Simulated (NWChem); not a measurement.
**SF4 (SMILES FS(F)(F)F) at HF/6-31G**

What is the vertical ionisation energy of SF4 at HF/6-31G? 

The calculation is run with NWChem 7.3.0.

**Measured values to compare with.**

NIST CCCBDB quotes, for the gas: dipole moment 0.63 D.

The results are compared with them further down.

**1. The system as given**

SF4: 5 atoms, total charge 0, spin state singlet. As SMILES, `FS(F)(F)F`. The coordinates come from a PBE0-D4/def2-TZVP relaxation.

Bond lengths: F1–S2 1.553 Å, S2–F3 1.649 Å, S2–F4 1.649 Å, S2–F5 1.553 Å. Angles: F1–S2–F3 87.6°, F1–S2–F4 87.6°, F1–S2–F5 101.3°, F3–S2–F4 172.5°, F3–S2–F5 87.6°, F4–S2–F5 87.6°.

**2. The energy at HF/6-31G**

Contents of f4s.nw:

```
start f4s
title "F4S hf"
memory 2200 mb

geometry noautosym nocenter noautoz
  F       -0.561200      -0.228000       1.172800
  S        0.064000      -0.357400      -0.243000
  F        1.536700      -0.462000       0.491400
  F       -1.440100      -0.077300      -0.858200
  F        0.400600       1.124600      -0.563100
end

basis "ao basis" spherical bse
  * library 6-31G
end

scf
  thresh 1e-08
  maxiter 80
  noprint "final vectors analysis"
end

task scf energy
```

Launch:

```
$ nwchem f4s.nw > f4s.out
```

The log of the run:

```text
[...]
  functions       =    49
[...]
  wavefunction    = RHF
[...]
         Total SCF energy =   -794.875349873433
      One-electron energy =  -1697.095697814039
      Two-electron energy =    603.501287363154
 Nuclear repulsion energy =    298.719060577453
        Time for solution =      6.5s
[...]
```

Run time: 7.5 s. Hardware: 1 thread of Intel Xeon Platinum 8259CL at 2.50GHz (Skylake/Cascade Lake), shared host; peak memory 0.099 GiB.

**3. The doublet cation**

Contents of f4s.nw:

```
start f4s
memory stack 880 mb heap 220 mb global 1100 mb
charge 1

geometry units atomic noautosym nocenter noautoz
  F   -1.06051430  -0.43085756   2.21627080
  S    0.12094247  -0.67538812  -0.45920345
  F    2.90394214  -0.87305347   0.92861142
  F   -2.72139459  -0.14607583  -1.62176296
  F    0.75702429   2.12518600  -1.06410478
end

basis "ao basis" spherical bse
  * library 6-31G
end

scf
  nopen 1
  uhf
  thresh 1e-08
  maxiter 80
  print low
end

task scf
```

Launch:

```
$ nwchem f4s.nw > f4s.out
```

The log of the run:

```text
[...]
  functions       =    49
[...]
  wavefunction    = UHF
[...]
         Total SCF energy =   -794.423467642369
      One electron energy =  -1681.515585118685
      Two electron energy =    588.373078591328
 Nuclear repulsion energy =    298.719038884988
                       Sz =      0.5000
                 Sz(Sz+1) =      0.7500
                      S^2 =      0.8737
[...]
```

Wall time 13 s (1 thread of Intel Xeon Platinum 8259CL at 2.50GHz (Skylake/Cascade Lake), shared host); peak memory 0.098 GiB.

**4. What came out**

Level: HF/6-31G.

```
                                          quantity          value
                         singlet SF4: total energy  -794.87535 Eh
                        singlet SF4: dipole moment         1.62 D
                      doublet cation: total energy  -794.42347 Eh
                              doublet cation: ⟨S²⟩          0.874
vertical ionisation energy (to the doublet cation)      12.296 eV
```

In words: The vertical ionisation energy comes to 12.30 eV (284 kcal/mol). Mulliken charges (singlet SF4) run from -0.55 on F3 to +1.91 on S2. At HF/6-31G: Experiment gives 0.63 D for the dipole moment (NIST CCCBDB), so the computed value is 0.99 D (157 %) too high. ⟨S²⟩ (doublet cation) is 0.87 where a pure doublet has 0.75: the reference is spin-contaminated.
